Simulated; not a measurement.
Wurtzite ZnO: PBE at its full settings (plane-wave cutoff 520 eV, 12×12×8 k mesh (along the axes of the cell as run), Fermi–Dirac smearing 0.01 eV, scalar-relativistic PAW data made under PBE) and at cheaper ones, in a cell of 4 atoms with Γ-centred meshes.

```tsv
level and setting	lattice constant a (Å)	lattice parameter c (Å)	bulk modulus B0 (GPa)
PBE	3.279	5.293	129
PBE (Γ point alone)	2.163	14.934	10.3
PBE (2×2×2 k mesh)	3.338	5.154	122
PBE (4×4×4 k mesh)	3.281	5.287	129
PBE (6×6×6 k mesh)	3.279	5.292	129
PBE (Fermi-Dirac smearing of 0.3 eV)	3.279	5.296	129
```

Largest shifts from the full settings: lattice constant a -34 % (PBE (Γ point alone)), against a difference of +0.95 % of the full result from the reference 3.248 Å (measured, 4 K, zero-point motion not removed; as tabulated in arXiv:1206.3780); lattice parameter c +182 % (PBE (Γ point alone)), against a difference of +1.71 % of the full result from the reference 5.204 Å (measured, 4 K, zero-point motion not removed; as tabulated in arXiv:1206.3780); bulk modulus -92 % (PBE (Γ point alone)), against a difference of -9.8 % of the full result from the reference 143 GPa (measured, temperature not stated, not corrected to a static lattice; as tabulated in Toher et al. (2017), arXiv:1611.05714).

With the Γ point alone, the relaxation left the wurtzite structure: the cell collapsed in the plane and stretched along c to an unphysical shape. That row's values, and the largest shifts above, are artefacts of the missing k-points and don't describe wurtzite ZnO.

The full settings aren't shown to be converged themselves.

The program's density-functional and Hartree–Fock values are scalar-relativistic unless marked +SOC, with PAW data made under PBE.

Run with cheap settings on purpose, which may leave them unconverged: PBE (2×2×2 k mesh), PBE (4×4×4 k mesh), PBE (6×6×6 k mesh), PBE (Fermi-Dirac smearing of 0.3 eV), PBE (Γ point alone).

The program is a quantum-chemistry and plane-wave code.
